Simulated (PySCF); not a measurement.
# C2H6N− (SMILES C[N-]C), step by step, part 3 of 4

PySCF 2.14.0. Earlier steps stand in the parts before.

## 6. The energy at TPSSh-D3(BJ)/6-311G(2df,2pd) (sfX2C, density fitting with aug-cc-pvtz-jkfit) (run 5)

Input file run.py:

```python
# C[N-]C
from pyscf import gto, dft

system = gto.Mole()
system.atom = '''
C   -0.329487   0.961032  -0.815269
N    0.090850  -0.619429  -0.716434
C    0.379230  -0.958235   0.679937
H   -1.274894   1.066980  -1.350865
H    0.691469   0.349799  -1.202362
H   -0.362479   1.445670   0.168447
H   -0.518570  -0.894563   1.324847
H    0.753893  -1.989587   0.737400
H    1.143980  -0.316892   1.170503
'''
system.max_memory = 1860
system.basis = '6-311g(2df,2pd)'
system.verbose = 4
system.charge = -1
system.build()

mf = dft.RKS(system)
mf.xc = 'tpssh'
mf = mf.x2c()
mf = mf.density_fit(auxbasis='aug-cc-pvtz-jkfit')
mf.disp = 'd3bj'
mf.kernel()

e_final = mf.e_tot
print('Final energy', e_final)
mf.analyze()
```

Launch:

```
$ OMP_NUM_THREADS=1 python run.py
```

Log:

```text
PySCF version 2.14.0

[INPUT] num. atoms = 9
[INPUT] num. electrons = 26
[INPUT] charge = -1
[INPUT] spin (= nelec alpha-beta = 2S) = 0
[INPUT] symmetry False subgroup None
[INPUT] Mole.unit = angstrom
[INPUT] Symbol           X                Y                Z      unit          X                Y                Z       unit  Magmom
[INPUT]  1 C     -0.329487000000   0.961032000000  -0.815269000000 AA   -0.622640191605   1.816087276943  -1.540635127848 Bohr   0.0
[INPUT]  2 N      0.090850000000  -0.619429000000  -0.716434000000 AA    0.171681618417  -1.170551163613  -1.353864046327 Bohr   0.0
[INPUT]  3 C      0.379230000000  -0.958235000000   0.679937000000 AA    0.716640838219  -1.810801712973   1.284894711958 Bohr   0.0
[INPUT]  4 H     -1.274894000000   1.066980000000  -1.350865000000 AA   -2.409200497851   2.016299980388  -2.552764881261 Bohr   0.0
[INPUT]  5 H      0.691469000000   0.349799000000  -1.202362000000 AA    1.306687033627   0.661024308647  -2.272134882584 Bohr   0.0
[INPUT]  6 H     -0.362479000000   1.445670000000   0.168447000000 AA   -0.684986035906   2.731920366500   0.318318696505 Bohr   0.0
[INPUT]  7 H     -0.518570000000  -0.894563000000   1.324847000000 AA   -0.979955276416  -1.690479071169   2.503597986952 Bohr   0.0
[INPUT]  8 H      0.753893000000  -1.989587000000   0.737400000000 AA    1.424651297227  -3.759774530995   1.393484044254 Bohr   0.0
[INPUT]  9 H      1.143980000000  -0.316892000000   1.170503000000 AA    2.161808891980  -0.598839091066   2.211930097982 Bohr   0.0

nuclear repulsion = 74.5929895227838
number of shells = 66
number of NR pGTOs = 225
number of NR cGTOs = 174
basis = 6-311g(2df,2pd)
ecp = {}

******** <class 'pyscf.df.df_jk.DFsfX2C1eRKS'> ********
method = DFsfX2C1eRKS
initial guess = minao
damping factor = 0
level_shift factor = 0
DIIS = <class 'pyscf.scf.diis.CDIIS'>
diis_start_cycle = 1
diis_space = 8
diis_damp = 0
SCF conv_tol = 1e-09
SCF conv_tol_grad = None
SCF max_cycles = 50
direct_scf = False
XC library pyscf.dft.libxc version 7.0.0
    S. Lehtola, C. Steigemann, M. J.T. Oliveira, and M. A.L. Marques.,  SoftwareX 7, 1–5 (2018)
XC functionals = tpssh
radial grids:
    Treutler-Ahlrichs [JCP 102, 346 (1995); DOI:10.1063/1.469408] (M4) radial grids

becke partition: Becke, JCP 88, 2547 (1988); DOI:10.1063/1.454033
pruning grids: <function nwchem_prune>
grids dens level: 3
symmetrized grids: False
atomic radii adjust function: <function treutler_atomic_radii_adjust>
small_rho_cutoff = 0

******** <class 'pyscf.x2c.sfx2c1e.SpinFreeX2CHelper'> ********
approx = 1e
xuncontract = 1
Set gradient conv threshold to 3.16228e-05
Initial guess from minao.
tot grids = 100992
******** <class 'pyscf.df.df.DF'> ********
auxbasis = aug-cc-pvtz-jkfit
Calc dispersion correction with DFTD3.
Parameters: xc=tpssh, version=d3bj, atm=False
init E= -134.44961921653
  HOMO = -0.198693172523825  LUMO = 0.00322053887849403  gap/eV = 5.49435
cycle= 1 E= -134.419529076137  delta_E= 0.0301  |g|= 0.594  |ddm|= 1.98
  HOMO = 0.232382063541344  LUMO = 0.244751519746347  gap/eV = 0.33659
cycle= 2 E= -134.123622820473  delta_E= 0.296  |g|= 1.19  |ddm|= 9.53
  HOMO = 0.0979734110587813  LUMO = 0.224297057581936  gap/eV = 3.43744
cycle= 3 E= -134.519710507036  delta_E= -0.396  |g|= 0.206  |ddm|= 8.58
  HOMO = 0.0987677064609542  LUMO = 0.219593514177667  gap/eV = 3.28784
cycle= 4 E= -134.527718509865  delta_E= -0.00801  |g|= 0.0866  |ddm|= 0.323
  HOMO = 0.102350381165991  LUMO = 0.219590403041543  gap/eV = 3.19026
cycle= 5 E= -134.529194283114  delta_E= -0.00148  |g|= 0.0349  |ddm|= 0.155
  HOMO = 0.100875330745723  LUMO = 0.220975616169639  gap/eV = 3.26810
cycle= 6 E= -134.529503882661  delta_E= -0.00031  |g|= 0.00784  |ddm|= 0.0567
  HOMO = 0.100662264622386  LUMO = 0.220892208170206  gap/eV = 3.27162
cycle= 7 E= -134.529518101652  delta_E= -1.42e-05  |g|= 0.00144  |ddm|= 0.0121
  HOMO = 0.100641650524388  LUMO = 0.220951471725144  gap/eV = 3.27380
cycle= 8 E= -134.529518617349  delta_E= -5.16e-07  |g|= 0.000406  |ddm|= 0.00238
  HOMO = 0.100640973034515  LUMO = 0.220923416975872  gap/eV = 3.27305
cycle= 9 E= -134.529518664805  delta_E= -4.75e-08  |g|= 5.16e-05  |ddm|= 0.000878
  HOMO = 0.100647454521983  LUMO = 0.220923107965774  gap/eV = 3.27287
cycle= 10 E= -134.529518665576  delta_E= -7.71e-10  |g|= 1.39e-05  |ddm|= 0.000128
  HOMO = 0.100648849266797  LUMO = 0.220924422502023  gap/eV = 3.27287
Extra cycle  E= -134.529518665535  delta_E= 4.18e-11  |g|= 2.03e-05  |ddm|= 6e-05
converged SCF energy = -134.529518665535
Final energy -134.52951866553462
**** SCF Summaries ****
Total Energy =                        -134.529518665534624
Nuclear Repulsion Energy =              74.592989522783839
One-electron Energy =                 -334.197527772549563
Two-electron Energy =                  125.079818272066092
Two-electron Coulomb Energy =          145.268559087527848
DFT Exchange-Correlation Energy =      -20.188740815461752
HOMO-LUMO gap [eV] =                     3.272865052080511
Empirical Dispersion Energy =           -0.004798687834974
**** MO energy ****
MO #1   energy= -13.9587277461576  occ= 2
MO #2   energy= -9.9210657534014   occ= 2
MO #3   energy= -9.862223038672    occ= 2
MO #4   energy= -0.589554526689057 occ= 2
MO #5   energy= -0.441878495863911 occ= 2
MO #6   energy= -0.331783106599431 occ= 2
MO #7   energy= -0.213696995000207 occ= 2
MO #8   energy= -0.194430947765975 occ= 2
MO #9   energy= -0.178006985737281 occ= 2
MO #10  energy= -0.138531851068741 occ= 2
MO #11  energy= -0.0233864593846126 occ= 2
MO #12  energy= 0.000131309083234946 occ= 2
MO #13  energy= 0.100648849266797  occ= 2
MO #14  energy= 0.220924422502023  occ= 0
MO #15  energy= 0.258729622013048  occ= 0
MO #16  energy= 0.276868427595705  occ= 0
MO #17  energy= 0.285308336236108  occ= 0
MO #18  energy= 0.300773540219811  occ= 0
MO #19  energy= 0.308767516299887  occ= 0
MO #20  energy= 0.354824326682511  occ= 0
MO #21  energy= 0.420496004069598  occ= 0
MO #22  energy= 0.482619465842091  occ= 0
MO #23  energy= 0.501875224173373  occ= 0
MO #24  energy= 0.516044629108248  occ= 0
MO #25  energy= 0.531370379263224  occ= 0
MO #26  energy= 0.565506905523537  occ= 0
MO #27  energy= 0.623514735740901  occ= 0
MO #28  energy= 0.634938668761061  occ= 0
MO #29  energy= 0.657174816234943  occ= 0
MO #30  energy= 0.659800182928381  occ= 0
MO #31  energy= 0.680619326908805  occ= 0
MO #32  energy= 0.700382334130307  occ= 0
MO #33  energy= 0.707290504760375  occ= 0
MO #34  energy= 0.726189979702038  occ= 0
MO #35  energy= 0.770210761287989  occ= 0
MO #36  energy= 0.785943577588025  occ= 0
MO #37  energy= 0.801351724123677  occ= 0
MO #38  energy= 0.877599399855362  occ= 0
MO #39  energy= 0.902150661524892  occ= 0
MO #40  energy= 0.918923040850864  occ= 0
MO #41  energy= 1.01331554973767   occ= 0
MO #42  energy= 1.0478448722044    occ= 0
MO #43  energy= 1.07044620827069   occ= 0
MO #44  energy= 1.07636382286555   occ= 0
MO #45  energy= 1.10673048344844   occ= 0
MO #46  energy= 1.15568607816304   occ= 0
MO #47  energy= 1.15777372968923   occ= 0
MO #48  energy= 1.20930999061974   occ= 0
MO #49  energy= 1.24770735023838   occ= 0
MO #50  energy= 1.29385565960601   occ= 0
MO #51  energy= 1.2971297254268    occ= 0
MO #52  energy= 1.30444755153362   occ= 0
MO #53  energy= 1.32958002914738   occ= 0
MO #54  energy= 1.39324906018464   occ= 0
MO #55  energy= 1.40905998906909   occ= 0
MO #56  energy= 1.41928515468368   occ= 0
MO #57  energy= 1.43701241370127   occ= 0
MO #58  energy= 1.46640964880886   occ= 0
MO #59  energy= 1.48352771222952   occ= 0
MO #60  energy= 1.53276038119473   occ= 0
MO #61  energy= 1.5365414891577    occ= 0
MO #62  energy= 1.55562353883124   occ= 0
MO #63  energy= 1.56622148693782   occ= 0
MO #64  energy= 1.59396744466225   occ= 0
MO #65  energy= 1.63148956753437   occ= 0
MO #66  energy= 1.66644396089928   occ= 0
MO #67  energy= 1.70151875280647   occ= 0
MO #68  energy= 1.82902480784091   occ= 0
MO #69  energy= 1.86054858976299   occ= 0
MO #70  energy= 1.97919928204657   occ= 0
MO #71  energy= 1.99930284057399   occ= 0
MO #72  energy= 2.08232696597623   occ= 0
MO #73  energy= 2.4685212289973    occ= 0
MO #74  energy= 2.55042101219543   occ= 0
MO #75  energy= 2.57999337803763   occ= 0
MO #76  energy= 2.65445588863895   occ= 0
MO #77  energy= 2.78475564564948   occ= 0
MO #78  energy= 2.90777484177092   occ= 0
MO #79  energy= 2.93146509346252   occ= 0
MO #80  energy= 2.96741570154741   occ= 0
MO #81  energy= 3.00374962817424   occ= 0
MO #82  energy= 3.02977161280779   occ= 0
MO #83  energy= 3.06619182744262   occ= 0
MO #84  energy= 3.06961587428142   occ= 0
MO #85  energy= 3.10336438544934   occ= 0
MO #86  energy= 3.14757631236807   occ= 0
MO #87  energy= 3.18698082388756   occ= 0
MO #88  energy= 3.21012921687835   occ= 0
MO #89  energy= 3.22851606227917   occ= 0
MO #90  energy= 3.24205588980936   occ= 0
MO #91  energy= 3.24777504235478   occ= 0
MO #92  energy= 3.28982547081006   occ= 0
MO #93  energy= 3.30372906948292   occ= 0
MO #94  energy= 3.31663893627654   occ= 0
MO #95  energy= 3.36151942940616   occ= 0
MO #96  energy= 3.40204485563296   occ= 0
MO #97  energy= 3.43461753718545   occ= 0
MO #98  energy= 3.44952877579081   occ= 0
MO #99  energy= 3.470035069374     occ= 0
MO #100 energy= 3.49587778995249   occ= 0
MO #101 energy= 3.50479336879266   occ= 0
MO #102 energy= 3.53678589670335   occ= 0
MO #103 energy= 3.55828979662768   occ= 0
MO #104 energy= 3.58748177450314   occ= 0
MO #105 energy= 3.61538845946905   occ= 0
MO #106 energy= 3.63320181616562   occ= 0
MO #107 energy= 3.67034844062076   occ= 0
MO #108 energy= 3.68563064957522   occ= 0
MO #109 energy= 3.69077797667961   occ= 0
MO #110 energy= 3.70384462947216   occ= 0
MO #111 energy= 3.71155888821098   occ= 0
MO #112 energy= 3.7411697423339    occ= 0
MO #113 energy= 3.78301959362769   occ= 0
MO #114 energy= 3.82952009670329   occ= 0
MO #115 energy= 3.86963022502601   occ= 0
MO #116 energy= 3.87769425220098   occ= 0
MO #117 energy= 3.94386041902862   occ= 0
MO #118 energy= 3.95420506535954   occ= 0
MO #119 energy= 4.00227948210931   occ= 0
MO #120 energy= 4.08048477464627   occ= 0
MO #121 energy= 4.12839539507019   occ= 0
MO #122 energy= 4.1843834194692    occ= 0
MO #123 energy= 4.19614489495734   occ= 0
MO #124 energy= 4.2168784010411    occ= 0
MO #125 energy= 4.26253985088997   occ= 0
MO #126 energy= 4.28822639216419   occ= 0
MO #127 energy= 4.30972592931062   occ= 0
MO #128 energy= 4.32330186824006   occ= 0
MO #129 energy= 4.34776487404491   occ= 0
MO #130 energy= 4.37466614417457   occ= 0
MO #131 energy= 4.39099383201661   occ= 0
MO #132 energy= 4.41408818701438   occ= 0
MO #133 energy= 4.47748698264201   occ= 0
MO #134 energy= 4.51923392601327   occ= 0
MO #135 energy= 4.60172950495024   occ= 0
MO #136 energy= 4.65939380639351   occ= 0
MO #137 energy= 4.72922719235122   occ= 0
MO #138 energy= 4.76227686055511   occ= 0
MO #139 energy= 4.81170489113716   occ= 0
MO #140 energy= 4.87596711694789   occ= 0
MO #141 energy= 4.90709323135554   occ= 0
MO #142 energy= 4.98460540000809   occ= 0
MO #143 energy= 5.0347212387274    occ= 0
MO #144 energy= 5.07240272201257   occ= 0
MO #145 energy= 5.09697989419916   occ= 0
MO #146 energy= 5.16642518726531   occ= 0
MO #147 energy= 5.21189510905308   occ= 0
MO #148 energy= 5.22686377055504   occ= 0
MO #149 energy= 5.25113521420707   occ= 0
MO #150 energy= 5.26654178025253   occ= 0
MO #151 energy= 5.33275524855367   occ= 0
MO #152 energy= 5.34227271272681   occ= 0
MO #153 energy= 5.37081028765574   occ= 0
MO #154 energy= 5.40773588410753   occ= 0
MO #155 energy= 5.45413932568711   occ= 0
MO #156 energy= 5.53919513342503   occ= 0
MO #157 energy= 5.56617984786077   occ= 0
MO #158 energy= 5.56807760991711   occ= 0
MO #159 energy= 5.69304030180358   occ= 0
MO #160 energy= 5.72956462297285   occ= 0
MO #161 energy= 5.75458774244771   occ= 0
MO #162 energy= 5.9013764467757    occ= 0
MO #163 energy= 5.97162346440982   occ= 0
MO #164 energy= 5.9976525146672    occ= 0
MO #165 energy= 6.08110428183859   occ= 0
MO #166 energy= 6.20417445261809   occ= 0
MO #167 energy= 6.31859864326942   occ= 0
MO #168 energy= 6.49584324553955   occ= 0
MO #169 energy= 6.56280814822993   occ= 0
MO #170 energy= 6.5891299431452    occ= 0
MO #171 energy= 6.60881802943615   occ= 0
MO #172 energy= 25.1081314916223   occ= 0
MO #173 energy= 25.31357778967     occ= 0
MO #174 energy= 35.7129268281462   occ= 0
 ** Mulliken pop on meta-lowdin orthogonal AOs  **
 ** Mulliken pop  **
pop of  0 C 1s            1.99994
pop of  0 C 2s            1.14177
pop of  0 C 3s            0.00789
pop of  0 C 4s            0.00023
pop of  0 C 2px           1.23451
pop of  0 C 2py           0.95144
pop of  0 C 2pz           1.18414
pop of  0 C 3px           0.01165
pop of  0 C 3py           0.00804
pop of  0 C 3pz           0.01058
pop of  0 C 4px           0.00053
pop of  0 C 4py           0.00016
pop of  0 C 4pz           0.00036
pop of  0 C 3dxy          0.00344
pop of  0 C 3dyz          0.00092
pop of  0 C 3dz^2         0.00141
pop of  0 C 3dxz          0.00051
pop of  0 C 3dx2-y2       0.00176
pop of  0 C 4dxy          0.00052
pop of  0 C 4dyz          0.00018
pop of  0 C 4dz^2         0.00007
pop of  0 C 4dxz          0.00010
pop of  0 C 4dx2-y2       0.00024
pop of  0 C 4f-3          0.00031
pop of  0 C 4f-2          0.00023
pop of  0 C 4f-1          0.00030
pop of  0 C 4f+0          0.00031
pop of  0 C 4f+1          0.00008
pop of  0 C 4f+2          0.00044
pop of  0 C 4f+3          0.00031
pop of  1 N 1s            1.99996
pop of  1 N 2s            1.55737
pop of  1 N 3s            0.00736
pop of  1 N 4s            0.00042
pop of  1 N 2px           1.60911
pop of  1 N 2py           1.15318
pop of  1 N 2pz           1.24443
pop of  1 N 3px           0.01811
pop of  1 N 3py           0.00932
pop of  1 N 3pz           0.00778
pop of  1 N 4px           0.00017
pop of  1 N 4py           0.00020
pop of  1 N 4pz           0.00022
pop of  1 N 3dxy          0.00100
pop of  1 N 3dyz          0.00097
pop of  1 N 3dz^2         0.00216
pop of  1 N 3dxz          0.00077
pop of  1 N 3dx2-y2       0.00255
pop of  1 N 4dxy          0.00011
pop of  1 N 4dyz          0.00007
pop of  1 N 4dz^2         0.00007
pop of  1 N 4dxz          0.00009
pop of  1 N 4dx2-y2       0.00025
pop of  1 N 4f-3          0.00007
pop of  1 N 4f-2          0.00011
pop of  1 N 4f-1          0.00015
pop of  1 N 4f+0          0.00026
pop of  1 N 4f+1          0.00006
pop of  1 N 4f+2          0.00012
pop of  1 N 4f+3          0.00007
pop of  2 C 1s            1.99994
pop of  2 C 2s            1.03237
pop of  2 C 3s            0.00244
pop of  2 C 4s            0.00006
pop of  2 C 2px           1.08645
pop of  2 C 2py           1.07391
pop of  2 C 2pz           0.97398
pop of  2 C 3px           0.00593
pop of  2 C 3py           0.00318
pop of  2 C 3pz           0.00361
pop of  2 C 4px           0.00028
pop of  2 C 4py           0.00026
pop of  2 C 4pz           0.00014
pop of  2 C 3dxy          0.00090
pop of  2 C 3dyz          0.00168
pop of  2 C 3dz^2         0.00189
pop of  2 C 3dxz          0.00322
pop of  2 C 3dx2-y2       0.00081
pop of  2 C 4dxy          0.00013
pop of  2 C 4dyz          0.00009
pop of  2 C 4dz^2         0.00014
pop of  2 C 4dxz          0.00011
pop of  2 C 4dx2-y2       0.00012
pop of  2 C 4f-3          0.00022
pop of  2 C 4f-2          0.00018
pop of  2 C 4f-1          0.00024
pop of  2 C 4f+0          0.00045
pop of  2 C 4f+1          0.00028
pop of  2 C 4f+2          0.00029
pop of  2 C 4f+3          0.00043
pop of  3 H 1s            0.94539
pop of  3 H 2s            0.00400
pop of  3 H 3s            0.00175
pop of  3 H 2px           0.00123
pop of  3 H 2py           0.00070
pop of  3 H 2pz           0.00114
pop of  3 H 3px           0.00032
pop of  3 H 3py           0.00010
pop of  3 H 3pz           0.00007
pop of  3 H 3dxy          0.00010
pop of  3 H 3dyz          0.00004
pop of  3 H 3dz^2         0.00010
pop of  3 H 3dxz          0.00010
pop of  3 H 3dx2-y2       0.00024
pop of  4 H 1s            0.76615
pop of  4 H 2s            0.01549
pop of  4 H 3s            0.00387
pop of  4 H 2px           0.00156
pop of  4 H 2py           0.00430
pop of  4 H 2pz           0.00186
pop of  4 H 3px           0.00017
pop of  4 H 3py           0.00005
pop of  4 H 3pz           0.00011
pop of  4 H 3dxy          0.00113
pop of  4 H 3dyz          0.00019
pop of  4 H 3dz^2         0.00008
pop of  4 H 3dxz          0.00014
pop of  4 H 3dx2-y2       0.00020
pop of  5 H 1s            0.95485
pop of  5 H 2s            0.00421
pop of  5 H 3s            0.00164
pop of  5 H 2px           0.00200
pop of  5 H 2py           0.00092
pop of  5 H 2pz           0.00082
pop of  5 H 3px           0.00015
pop of  5 H 3py           0.00011
pop of  5 H 3pz           0.00026
pop of  5 H 3dxy          0.00003
pop of  5 H 3dyz          0.00016
pop of  5 H 3dz^2         0.00018
pop of  5 H 3dxz          0.00012
pop of  5 H 3dx2-y2       0.00002
pop of  6 H 1s            0.96304
pop of  6 H 2s            0.01120
pop of  6 H 3s            0.00287
pop of  6 H 2px           0.00077
pop of  6 H 2py           0.00017
pop of  6 H 2pz           0.00077
pop of  6 H 3px           0.00027
pop of  6 H 3py           0.00010
pop of  6 H 3pz           0.00044
pop of  6 H 3dxy          0.00006
pop of  6 H 3dyz          0.00004
pop of  6 H 3dz^2         0.00005
pop of  6 H 3dxz          0.00024
pop of  6 H 3dx2-y2       0.00009
pop of  7 H 1s            0.93672
pop of  7 H 2s            0.00586
pop of  7 H 3s            0.00193
pop of  7 H 2px           0.00017
pop of  7 H 2py           0.00059
pop of  7 H 2pz           0.00051
pop of  7 H 3px           0.00012
pop of  7 H 3py           0.00024
pop of  7 H 3pz           0.00016
pop of  7 H 3dxy          0.00009
pop of  7 H 3dyz          0.00005
pop of  7 H 3dz^2         0.00006
pop of  7 H 3dxz          0.00008
pop of  7 H 3dx2-y2       0.00007
pop of  8 H 1s            0.97108
pop of  8 H 2s            0.00767
pop of  8 H 3s            0.00287
pop of  8 H 2px           0.00032
pop of  8 H 2py           0.00054
pop of  8 H 2pz           0.00083
pop of  8 H 3px           0.00025
pop of  8 H 3py           0.00020
pop of  8 H 3pz           0.00031
pop of  8 H 3dxy          0.00015
pop of  8 H 3dyz          0.00008
pop of  8 H 3dz^2         0.00009
pop of  8 H 3dxz          0.00011
pop of  8 H 3dx2-y2       0.00004
 ** Mulliken atomic charges  **
charge of    0C =     -0.56239
charge of    1N =     -0.61649
charge of    2C =     -0.19373
charge of    3H =      0.04471
charge of    4H =      0.20469
charge of    5H =      0.03452
charge of    6H =      0.01989
charge of    7H =      0.05334
charge of    8H =      0.01545
Dipole moment(X, Y, Z, Debye):  0.10490, -0.08879,  3.02741
```

Wall time 47 s (1 thread of Intel Xeon at 2.50GHz (Skylake/Cascade Lake), shared host); peak memory 0.74 GiB.

[end of part 3 of 4]
